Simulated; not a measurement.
**LiS+ (triplet): wave-function methods side by side at distance S1–Li2 = 4.431 Å, cc-pVDZ**

Aim: climb from Hartree-Fock through coupled cluster and multireference methods for LiS+ (triplet) at one geometry and basis, and see what each rung misses.

Method: cc-pVDZ, core rule «outside noble gas», up to 6 orbitals frozen; program: unnamed code, Gaussian basis.

Plan: UHF; CCSD(T) on ROHF; CCSD(T) on UHF; BCCD(T) on ROHF; CISD as a restricted active space (open shells left free, so some higher excitations enter); CCSDT(Q) on ROHF; CCSDT(Q) on UHF; CASSCF and MRCISD+Q, 4 electrons in 4 orbitals; CASSCF and NEVPT2, 4 electrons in 4 orbitals; Full CI.

63 further runs of the same task are left out: 43 for a known fault of the program, 18 that didn't finish, 2 set aside as unsound or not needed. Runs told in other sessions of the task aren't counted.

**1. What is computed**

The geometry derives from a PBE0/def2-TZVP stationary point (not a proven minimum). One bond is set to the value named and the two fragments are kept rigid.

2 atoms, charge 1, spin multiplicity 3.

Atoms are counted from 1 here; the program's logs count them from 0.

No contacts short enough for the rule that draws bonds.

In the tables R marks a restricted open-shell determinant and U an unrestricted one; 'pair' is the active space of 4 electrons in 4 orbitals; energies count from the table's Hartree-Fock row.

**2. UHF**

Input file in.yaml:

```yaml
crystal:
  periodic: [false, false, false]
  atoms:
    - {symbol: S, position_ang: [0.000000, 0.000000, 0.000000]}
    - {symbol: Li, position_ang: [0.000000, 0.000000, 4.431000]}
basis:
  gaussian: {orbitals: cc-pVDZ}
total_charge: 1
magnetization: {spin_polarized: true, initial_magnetization: 2}
hamiltonian: {xc: hf}
output: {orbitals: {seedname: orbitals}}
```

Launch:

```console
$ dft run in.yaml --threads 1 --pin off --events-out ev --progress --plain --max-ram 2393MiB
```

The log of the run:

```text
Functional definition: HF
  name "HF"
  cite "Fock, Z. Phys. 61, 126 (1930) doi:10.1007/BF01340294"
  parent pbe
  exchange = exact_x
  correlation = 0
322 factors; integrals over basis functions are off by at most 6.9e-4 eV
mean field evaluation 1: about -11012.8787 eV, gradient 9.7e0 eV
mean field evaluation 2: about -11012.9128 eV, gradient 9.5e0 eV
mean field evaluation 4: about -11013.5303 eV, gradient 5.7e-1 eV
mean field evaluation 8: about -11013.5388 eV, gradient 5.7e-3 eV
mean field evaluation 16: about -11011.7287 eV, gradient 8.8e0 eV
mean field evaluation 32: about -11013.3344 eV, gradient 3.7e0 eV
mean field evaluation 64: about -11013.3558 eV, gradient 5.6e-1 eV
mean field -11013.53881208 eV, -404.7400860993 hartree, gradient 7.0e-6 eV, S^2 2.008428; 3 other end points of the search recorded, 0 dependent functions left out
reference -11013.53881208 eV, -404.7400860993 hartree; 10, 8 occupied and 22, 24 virtual orbitals, 322 factors
Total energy: -11013.53881208 eV, -404.7400860993 hartree
```

Run time: 0.3 s. Hardware: 1 thread of Arm Neoverse V1, shared host.

From the report: ⟨S²⟩ of the determinant 2.008 (pure triplet: 2.00).

**3. CCSD(T) on ROHF**

Input file in.yaml:

```yaml
crystal:
  periodic: [false, false, false]
  atoms:
    - {symbol: S, position_ang: [0.000000, 0.000000, 0.000000]}
    - {symbol: Li, position_ang: [0.000000, 0.000000, 4.431000]}
basis:
  gaussian: {orbitals: cc-pVDZ}
total_charge: 1
magnetization: {spin_polarized: false, initial_magnetization: 2}
correlation: {method: ccsd_t, electrons: outside_noble_gas}
```

The command is unchanged.

The log of the run, cut to the lines that bear on the results:

```text
Functional definition: HF
  name "HF"
  cite "Fock, Z. Phys. 61, 126 (1930) doi:10.1007/BF01340294"
  parent pbe
[...]
322 factors; integrals over basis functions are off by at most 6.9e-4 eV
[...]
mean field -11013.42486589 eV, -404.7358986541 hartree, gradient 5.9e-6 eV, S^2 2.000000; 9 other end points of the search recorded, 0 dependent functions left out
[...]
determinant -11013.42486589 eV, -404.7358986541 hartree, with singles and doubles -11016.33319939 eV, -404.8427779386 hartree
determinant -11013.23426106 eV, -404.7288940555 hartree, with singles and doubles -11016.13876619 eV, -404.8356326506 hartree
determinant -11013.42486589 eV, -404.7358986541 hartree, with singles and doubles -11016.33747359 eV, -404.8429350126 hartree
determinant -11013.23426106 eV, -404.7288940555 hartree, with singles and doubles -11016.14021874 eV, -404.8356860307 hartree
6 core orbitals not correlated: weight in the atoms' cores, before any rotation towards them, 1.000 or more for the frozen orbitals, at most 0.000 for the correlated occupied ones
reference -11013.42486589 eV, -404.7358986541 hartree; 4, 2 occupied and 22, 24 virtual orbitals, 322 factors
second order -2.34435531 eV of doubles, -0.07698739 eV of singles
cycle   1  -2.91260790 eV  change   -2.1e-7 eV  update   1.3e-6
perturbative correction -0.03563366 eV, -0.0013095129 hartree
Total energy: -11016.37310746 eV, -404.8442445331 hartree
```

It took 1.1 s on 1 thread of Arm Neoverse V1, shared host.

From the report: correlation -2.9482 eV; T1 0.015; largest double amplitude 0.05.

**4. CCSD(T) on UHF**

in.yaml, as its differences from that of step 3:

```diff
@@ -8,3 +8,3 @@
 total_charge: 1
-magnetization: {spin_polarized: false, initial_magnetization: 2}
+magnetization: {spin_polarized: true, initial_magnetization: 2}
 correlation: {method: ccsd_t, electrons: outside_noble_gas}
```

Launched as before.

The log of the run, cut to the lines that bear on the results:

```text
Functional definition: HF
  name "HF"
  cite "Fock, Z. Phys. 61, 126 (1930) doi:10.1007/BF01340294"
  parent pbe
[...]
322 factors; integrals over basis functions are off by at most 6.9e-4 eV
[...]
mean field -11013.53881208 eV, -404.7400860993 hartree, gradient 7.7e-6 eV, S^2 2.008428; 9 other end points of the search recorded, 0 dependent functions left out
determinant -11013.53881208 eV, -404.7400860993 hartree, with singles and doubles -11016.33779066 eV, -404.8429466648 hartree
determinant -11013.34114401 eV, -404.7328219317 hartree, with singles and doubles -11016.14154725 eV, -404.8357348526 hartree
determinant -11013.53881208 eV, -404.7400860993 hartree, with singles and doubles -11016.34043223 eV, -404.8430437407 hartree
determinant -11013.34114401 eV, -404.7328219317 hartree, with singles and doubles -11016.14300980 eV, -404.8357886003 hartree
6 core orbitals not correlated: weight in the atoms' cores, before any rotation towards them, 1.000 or more for the frozen orbitals, at most 0.000 for the correlated occupied ones
reference -11013.53881208 eV, -404.7400860993 hartree; 4, 2 occupied and 22, 24 virtual orbitals, 322 factors
second order -2.28889164 eV of doubles, -0.00000000 eV of singles
cycle   1  -2.80162030 eV  change   -1.6e-7 eV  update   1.3e-6
perturbative correction -0.03351107 eV, -0.0012315092 hartree
Total energy: -11016.37394346 eV, -404.8442752557 hartree
```

Run time: 1 s. Hardware: 1 thread of Arm Neoverse V1, shared host.

From the report: ⟨S²⟩ of the determinant 2.008 (pure triplet: 2.00); correlation -2.8351 eV; T1 0.008; largest double amplitude 0.05.

**5. BCCD(T) on ROHF**

in.yaml, as its differences from that of step 4:

```diff
@@ -8,3 +8,3 @@
 total_charge: 1
-magnetization: {spin_polarized: true, initial_magnetization: 2}
-correlation: {method: ccsd_t, electrons: outside_noble_gas}
+magnetization: {spin_polarized: false, initial_magnetization: 2}
+correlation: {method: bccd_t, electrons: outside_noble_gas}
```

Launched as before.

The log of the run, cut to the lines that bear on the results:

```text
Functional definition: HF
  name "HF"
  cite "Fock, Z. Phys. 61, 126 (1930) doi:10.1007/BF01340294"
  parent pbe
[...]
322 factors; integrals over basis functions are off by at most 6.9e-4 eV
[...]
mean field -11013.42486589 eV, -404.7358986541 hartree, gradient 5.9e-6 eV, S^2 2.000000; 9 other end points of the search recorded, 0 dependent functions left out
[...]
determinant -11013.42486589 eV, -404.7358986541 hartree, with singles and doubles -11016.33319939 eV, -404.8427779386 hartree
determinant -11013.23426106 eV, -404.7288940555 hartree, with singles and doubles -11016.13876619 eV, -404.8356326506 hartree
determinant -11013.42486589 eV, -404.7358986541 hartree, with singles and doubles -11016.33747359 eV, -404.8429350126 hartree
determinant -11013.23426106 eV, -404.7288940555 hartree, with singles and doubles -11016.14021874 eV, -404.8356860307 hartree
6 core orbitals not correlated: weight in the atoms' cores, before any rotation towards them, 1.000 or more for the frozen orbitals, at most 0.000 for the correlated occupied ones
reference -11013.42486589 eV, -404.7358986541 hartree; 4, 2 occupied and 22, 24 virtual orbitals, 322 factors
second order -2.34435531 eV of doubles, -0.07698739 eV of singles
cycle   1  -2.91473680 eV  change   -2.1e-3 eV  update   8.9e-4
[...]
cycle   7  -2.91410341 eV  change    9.1e-7 eV  update   4.1e-6
perturbative correction -0.03446074 eV, -0.0012664087 hartree
Total energy: -11016.37343004 eV, -404.8442563877 hartree
```

Wall time 1.2 s (1 thread of Arm Neoverse V1, shared host).

From the report: correlation -2.9486 eV; largest double amplitude 0.05.

**6. CISD as a restricted active space (open shells left free, so some higher excitations enter)**

in.yaml, as its differences from that of step 5:

```diff
@@ -9,2 +9,2 @@
 magnetization: {spin_polarized: false, initial_magnetization: 2}
-correlation: {method: bccd_t, electrons: outside_noble_gas}
+correlation: {active_space: {ras: {orbitals: [2, 2, 22], electrons: 6, max_holes: 2, max_particles: 2}, fixed_orbitals: true}}
```

Launched as before.

The log of the run:

```text
Functional definition: HF
  name "HF"
  cite "Fock, Z. Phys. 61, 126 (1930) doi:10.1007/BF01340294"
  parent pbe
  exchange = exact_x
  correlation = 0
322 factors; integrals over basis functions are off by at most 6.9e-4 eV
mean field evaluation 1: about -11012.9739 eV, gradient 1.1e1 eV
mean field evaluation 2: about -11012.9944 eV, gradient 1.1e1 eV
mean field evaluation 4: about -11013.4214 eV, gradient 5.2e-1 eV
mean field evaluation 8: about -11013.4244 eV, gradient 1.4e-1 eV
mean field evaluation 16: about -11013.1757 eV, gradient 3.3e0 eV
mean field evaluation 32: about -11013.4208 eV, gradient 3.0e-1 eV
mean field evaluation 64: about -11013.3904 eV, gradient 1.0e0 eV
mean field -11013.42486589 eV, -404.7358986541 hartree, gradient 5.9e-6 eV, S^2 2.000000; 9 other end points of the search recorded, 0 dependent functions left out
reference -11013.42486589 eV, -404.7358986541 hartree; 10, 8 occupied and 22, 24 virtual orbitals, 322 factors
state -11016.27117515 eV, -404.8404985900 hartree
Total energy: -11016.27117515 eV, -404.8404985900 hartree
```

Run time: 0.81 s. Hardware: 1 thread of Arm Neoverse V1, shared host.

From the report: 5,020 determinants.

**7. CCSDT(Q) on ROHF**

in.yaml, as its differences from that of step 6:

```diff
@@ -9,2 +9,2 @@
 magnetization: {spin_polarized: false, initial_magnetization: 2}
-correlation: {active_space: {ras: {orbitals: [2, 2, 22], electrons: 6, max_holes: 2, max_particles: 2}, fixed_orbitals: true}}
+correlation: {method: ccsdt_q, electrons: outside_noble_gas}
```

Launched as before.

The log of the run, cut to the lines that bear on the results:

```text
Functional definition: HF
  name "HF"
  cite "Fock, Z. Phys. 61, 126 (1930) doi:10.1007/BF01340294"
  parent pbe
[...]
557 factors; integrals over basis functions are off by at most 1.9e-7 eV
[...]
mean field -11013.42486789 eV, -404.7358987273 hartree, gradient 5.9e-6 eV, S^2 2.000000; 9 other end points of the search recorded, 0 dependent functions left out
[...]
determinant -11013.42486789 eV, -404.7358987273 hartree, with singles and doubles -11016.33321058 eV, -404.8427783501 hartree
determinant -11013.23426430 eV, -404.7288941747 hartree, with singles and doubles -11016.13877518 eV, -404.8356329808 hartree
determinant -11013.42486789 eV, -404.7358987273 hartree, with singles and doubles -11016.33748329 eV, -404.8429353691 hartree
determinant -11013.23426430 eV, -404.7288941747 hartree, with singles and doubles -11016.14022714 eV, -404.8356863393 hartree
6 core orbitals not correlated: weight in the atoms' cores, before any rotation towards them, 1.000 or more for the frozen orbitals, at most 0.000 for the correlated occupied ones
reference -11013.42486789 eV, -404.7358987273 hartree; 4, 2 occupied and 22, 24 virtual orbitals, 557 factors
second order -2.34435964 eV of doubles, -0.07698763 eV of singles
cycle   1  -2.80893282 eV  change   -3.9e-1 eV  update   4.0e-2
[...]
cycle  19  -2.95669572 eV  change   -6.9e-8 eV  update   3.0e-7
perturbative correction -0.00295678 eV, -0.0001086597 hartree
Total energy: -11016.38452038 eV, -404.8446639504 hartree
```

Run time: 3.9 s. Hardware: 1 thread of Arm Neoverse V1, shared host.

From the report: correlation -2.9597 eV; T1 0.016; largest double amplitude 0.05.

(Part 1 of 2 ends here.)
